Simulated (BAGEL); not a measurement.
# C4H5N (pyrrole), step by step

Aim: a single-point energy (HF/STO-3G), then a single-point energy (CASPT2(6,5)/STO-3G) of C4H5N (pyrrole). 

Program for the calculation: BAGEL 1.2.2.

**Measured values to compare with.**

NIST CCCBDB quotes, for the gas: dipole moment 1.84 D.

The session ends by setting its results against them.

## 1. Starting point

C4H5N has 10 atoms, charge 0, and is taken as a singlet. SMILES: `c1cc[nH]c1`. Geometry: relaxed at PBE0-D4/def2-TZVP.

Bond lengths: C1–C2 1.417 Å, C2–C3 1.371 Å, C3–N4 1.363 Å, C1–C5 1.371 Å, N4–C5 1.363 Å, C1–H6 1.079 Å, C2–H7 1.079 Å, C3–H8 1.078 Å, N4–H9 1.003 Å, C5–H10 1.078 Å. Some angles: C1–C2–C3 107.3°, C2–C1–C5 107.3°, C2–C3–N4 107.7°, C3–N4–C5 110.0°, C1–C5–N4 107.7°, C1–C2–H7 126.9°, C3–C2–H7 125.7°, C2–C1–H6 126.9°, C5–C1–H6 125.7°, C2–C3–H8 131.0°.

## 2. The energy at HF/STO-3G (density fitting with svp-jkfit) (run 1)

Contents of job.json:

```json
{ "bagel" : [

{
  "title" : "molecule",
  "basis" : "sto-3g",
  "df_basis" : "svp-jkfit",
  "angstrom" : "true",
  "geometry" : [
    { "atom" : "C", "xyz" : [    0.384600,    0.594100,   -0.956400 ] },
    { "atom" : "C", "xyz" : [    0.750200,   -0.724400,   -0.589800 ] },
    { "atom" : "C", "xyz" : [    0.090300,   -1.022300,    0.574600 ] },
    { "atom" : "N", "xyz" : [   -0.655400,    0.066100,    0.918400 ] },
    { "atom" : "C", "xyz" : [   -0.486100,    1.056300,   -0.003400 ] },
    { "atom" : "H", "xyz" : [    0.721300,    1.143400,   -1.821400 ] },
    { "atom" : "H", "xyz" : [    1.421500,   -1.381800,   -1.119400 ] },
    { "atom" : "H", "xyz" : [    0.092400,   -1.914300,    1.179700 ] },
    { "atom" : "H", "xyz" : [   -1.241900,    0.129000,    1.729700 ] },
    { "atom" : "H", "xyz" : [   -0.993800,    2.002600,    0.090700 ] }
  ]
},
{ "title" : "hf" },
{ "title" : "print", "file" : "orbitals.molden", "orbitals" : "true" }

]}
```

Started as:

```bash
$ BAGEL_NUM_THREADS=1 BAGEL job.json > job.out
```

Standard output:

```text
* using 1 threads per process

  ===============================================================
  ===============================================================

  *** Geometry ***

  { "atom" : "C", "xyz" : [      0.726789,      1.122686,     -1.807334 ] },
  { "atom" : "C", "xyz" : [      1.417673,     -1.368918,     -1.114560 ] },
  { "atom" : "C", "xyz" : [      0.170642,     -1.931867,      1.085837 ] },
  { "atom" : "N", "xyz" : [     -1.238527,      0.124911,      1.735524 ] },
  { "atom" : "C", "xyz" : [     -0.918596,      1.996118,     -0.006425 ] },
  { "atom" : "H", "xyz" : [      1.363059,      2.160713,     -3.441947 ] },
  { "atom" : "H", "xyz" : [      2.686246,     -2.611224,     -2.115359 ] },
  { "atom" : "H", "xyz" : [      0.174611,     -3.617503,      2.229310 ] },
  { "atom" : "H", "xyz" : [     -2.346851,      0.243775,      3.268659 ] },
  { "atom" : "H", "xyz" : [     -1.878010,      3.784366,      0.171398 ] },

  Number of auxiliary basis functions:      467

  Since a DF basis is specified, we compute 2- and 3-index integrals:
    o Being stored without compression. Storage requirement is 0.003 GB

  Number of basis functions:       30
  Number of electrons      :       36

    * METHOD: MOLECULE                             0.16

  *** RHF ***

  === Nuclear Repulsion ===
   161.7348640636

      * DIIS with orbital gradients will be used.

  === RHF iteration (sto-3g) ===
      0       -206.19240375          0.00861799           0.02
      1       -206.22145603          0.00338722           0.02
      2       -206.22473674          0.00117745           0.02
      3       -206.22523366          0.00011091           0.02
      4       -206.22524181          0.00004597           0.02
      5       -206.22524360          0.00001469           0.02
      6       -206.22524374          0.00000302           0.02
      7       -206.22524374          0.00000087           0.02
      8       -206.22524374          0.00000032           0.02
      9       -206.22524374          0.00000013           0.02
     10       -206.22524374          0.00000001           0.02
     11       -206.22524374          0.00000001           0.02
    * SCF iteration converged.

    * Permanent dipole moment:
           (    0.440947,    -0.047330,    -0.609908) a.u.

    * METHOD: HF                                   0.29

    * METHOD: PRINT                                0.00

  ===============================================================
```

Wall time 0.6 s (1 thread of Arm Neoverse V2, shared host); peak memory 0.081 GiB.

## 3. A single-point energy at CASPT2(6,5)/STO-3G (density fitting with svp-jkfit, 3 states averaged) (run 2)

Changes to job.json since step 2:

```diff
@@ -6,3 +6,3 @@
   "df_basis" : "svp-jkfit",
-  "angstrom" : "true",
+  "angstrom" : true,
   "geometry" : [
@@ -20,4 +20,30 @@
 },
-{ "title" : "hf" },
-{ "title" : "print", "file" : "orbitals.molden", "orbitals" : "true" }
+{
+  "title" : "hf",
+  "charge" : 0
+},
+{
+  "title" : "casscf",
+  "nstate" : 3,
+  "nact" : 5,
+  "nclosed" : 15,
+  "charge" : 0,
+  "active" : [14, 17, 18, 19, 20],
+  "maxiter" : 200,
+  "natocc" : true
+},
+{
+  "title" : "print",
+  "file" : "orbitals.molden",
+  "orbitals" : true
+},
+{
+  "title" : "smith",
+  "method" : "caspt2",
+  "ms" : true,
+  "xms" : true,
+  "sssr" : true,
+  "shift" : 0.2,
+  "ncore" : 5
+}
```

Started as:

```bash
$ BAGEL_NUM_THREADS=1 BAGEL job.json > job.out
```

Standard output:

```text
* using 1 threads per process

  ===============================================================
  ===============================================================

  *** Geometry ***

  { "atom" : "C", "xyz" : [      0.726789,      1.122686,     -1.807334 ] },
  { "atom" : "C", "xyz" : [      1.417673,     -1.368918,     -1.114560 ] },
  { "atom" : "C", "xyz" : [      0.170642,     -1.931867,      1.085837 ] },
[... 6 lines of this table left out ...]
  { "atom" : "H", "xyz" : [     -1.878010,      3.784366,      0.171398 ] },

  Number of auxiliary basis functions:      467

  Since a DF basis is specified, we compute 2- and 3-index integrals:
    o Being stored without compression. Storage requirement is 0.003 GB

  Number of basis functions:       30
  Number of electrons      :       36

    * METHOD: MOLECULE                             0.16

  *** RHF ***

  === Nuclear Repulsion ===
   161.7348640636

      * DIIS with orbital gradients will be used.

  === RHF iteration (sto-3g) ===
      0       -206.19240375          0.00861799           0.02
      1       -206.22145603          0.00338722           0.02
      2       -206.22473674          0.00117745           0.02
[... 8 lines of this table left out ...]
     11       -206.22524374          0.00000001           0.02
    * SCF iteration converged.

    * Permanent dipole moment:
           (    0.440947,    -0.047330,    -0.609908) a.u.

    * METHOD: HF                                   0.28

  ---------------------------
      CASSCF calculation
  ---------------------------

    ==== Active orbitals : =====
         Orbital 14
         Orbital 17
         Orbital 18
         Orbital 19
         Orbital 20
    ============================

    * nstate   :      3
    * nclosed  :     15
    * nact     :      5
    * nvirt    :     10
  === CASSCF iteration (sto-3g) ===

    * Using the second-order algorithm

[... 6 lines left out ...]
    * Second-order optimization converged. *
[... 13 lines left out ...]
     * ci vector, state   0, <S^2> = 0.0000
[... 12 lines left out ...]
     * ci vector, state   1, <S^2> = -0.0000
[... 18 lines left out ...]
     * ci vector, state   2, <S^2> = -0.0000
[... 41 lines left out ...]
  ++ Extended multi-state CASPT2 (XMS-CASPT2) rotation matrix ++

                         0                   1                   2
     0       -0.9984267730       -0.0000177716       -0.0560711923
     1       -0.0560711926        0.0000184438        0.9984267730
     2       -0.0000167095        0.9999999997       -0.0000194113

  ++ Reference energies in XMS basis ++

                         0                   1                   2
     0     -206.2957000161       -0.0000064908       -0.0152434238
     1       -0.0000064908     -205.9249566330       -0.0000021991
     2       -0.0152434238       -0.0000021991     -206.0251253888

    * Calculating and saving rdm4f

    * Zeroth order energy : state  0       -1.7028308754
    * Zeroth order energy : state  1       -1.2465793318
    * Zeroth order energy : state  2       -1.1322368064

    * CASPT2 iteration is performed using redundant basis

      ---- iteration ----

        0    -0.20734492     0.00000029      0.01

        0    -0.23815984     0.00000029      0.01

        0    -0.19699134     0.00000023      0.01

      -------------------

    * CASPT2 energy : state  0     -206.5186087152
        w/o shift correction       -206.5030449407
        reference weight              0.9277996754

    * CASPT2 energy : state  1     -206.1842551364
        w/o shift correction       -206.1631164715
        reference weight              0.9044099102

    * CASPT2 energy : state  2     -206.2382185221
        w/o shift correction       -206.2221167281
        reference weight              0.9254897720

    * MS-CASPT2 Heff
           -206.5186087152       -0.0000051842       -0.0087494087
             -0.0000051842     -206.1842551364       -0.0000018800
             -0.0087494087       -0.0000018800     -206.2382185221

    * MS-CASPT2 rotation matrix
             -0.9995144422       -0.0311589421        0.0000146558
             -0.0000156601        0.0000319892       -0.9999999994
             -0.0311589416        0.9995144418        0.0000324616

    * XMS-CASPT2 rotation matrix
              0.9996890984       -0.0249340451        0.0000013187
              0.0249340450        0.9996890983        0.0000131449
              0.0000016461        0.0000131080       -0.9999999999

    * MS-CASPT2 energy : state  0     -206.5188814701
    * MS-CASPT2 energy : state  1     -206.2379457674
    * MS-CASPT2 energy : state  2     -206.1842551362

    * METHOD: SMITH                                0.15

  ===============================================================
```

It took 1.6 s on 1 thread of Arm Neoverse V2, shared host; peak memory 0.14 GiB.

The roots found:

```
excited state  energy (eV)
            1        7.645
            2        9.106
```

## 4. Outcome

| quantity | value |
| --- | --- |
| run 1, HF/STO-3G: total energy | -206.22524 Eh |
| run 1, HF/STO-3G: dipole moment | 1.92 D |
| run 1, HF/STO-3G: HOMO energy | -6.43 eV |
| run 1, HF/STO-3G: LUMO energy | 8.90 eV |
| run 1, HF/STO-3G: HOMO–LUMO gap | 15.32 eV |
| run 2, CASPT2(6,5)/STO-3G: energy of the lowest of 3 roots | -206.51888 Eh |
| run 2, CASPT2(6,5)/STO-3G: lowest excitation energy within this active space | 7.64 eV |

**Reading.** At HF/STO-3G: The measured dipole moment is 1.84 D (NIST CCCBDB); the computed value is 0.08 D (4 %) too high.
